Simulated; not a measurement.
SrTiO3 (cubic perovskite, space group No. 221) is relaxed with DFT-r²SCAN with PAW potentials. What lattice parameters of the conventional cell result?

a = 3.907 Å.

Is it a metal or does it have a gap at this level?

A gap of 2.26 eV, indirect.

Measured, for comparison: gap (eV) 3.59 [indirect; static lattice; as given in Anna Miglio, Véronique Brousseau-Couture, Emile Godbout et al., npj Computational Materials (2020), arXiv:2011.12765] against 2.26; a (Å) 3.890 [0 K or low temperature; 0 K; as given in D. I. Bilc, R. Orlando, R. Shaltaf et al., Physical Review B (2008), arXiv:0805.0753] against 3.907. The calculation is for a static lattice.

Space group Pm-3m (cubic perovskite). The r²SCAN relaxation kept the symmetry of its start. At this level the phase is dynamically unstable (imaginary phonons). No spin polarisation was allowed. Spin–orbit coupling is left out wherever it is not named.

Potentials: the later of the program's two PAW sets.
